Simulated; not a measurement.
fcc Ag, treated with PBEsol (PAW).

Numerical settings: plane-wave cutoff 520 eV, 28×28×28 k mesh, Fermi–Dirac smearing of a width set by the program, no spin polarisation, scalar-relativistic PAW data made under PBE.

Computed at the level's own relaxed cell.

### Question
Give the computed elastic constant C44, Voigt–Reuss–Hill bulk modulus, Poisson ratio, Young modulus, elastic constant C11 and elastic constant C12.

### Answer

elastic constant C44: 55.8 GPa
Voigt–Reuss–Hill bulk modulus: 119 GPa
Poisson ratio: 0.359
Young modulus: 101 GPa
elastic constant C11: 145 GPa
elastic constant C12: 105 GPa

Measured, for comparison: elastic constant C44 51.1 GPa, elastic constant C11 131 GPa, elastic constant C12 97.3 GPa (0 K, low-temperature values given for 0 K; zero-point effects included; as tabulated in Li et al. (2021), arXiv:2102.01972). Computed (rounded) less measured: elastic constant C44 +9 %, elastic constant C11 +11 %, elastic constant C12 +8 %.

Elastic constants are with the ions relaxed.

The result took around 6 core-minutes (rough).
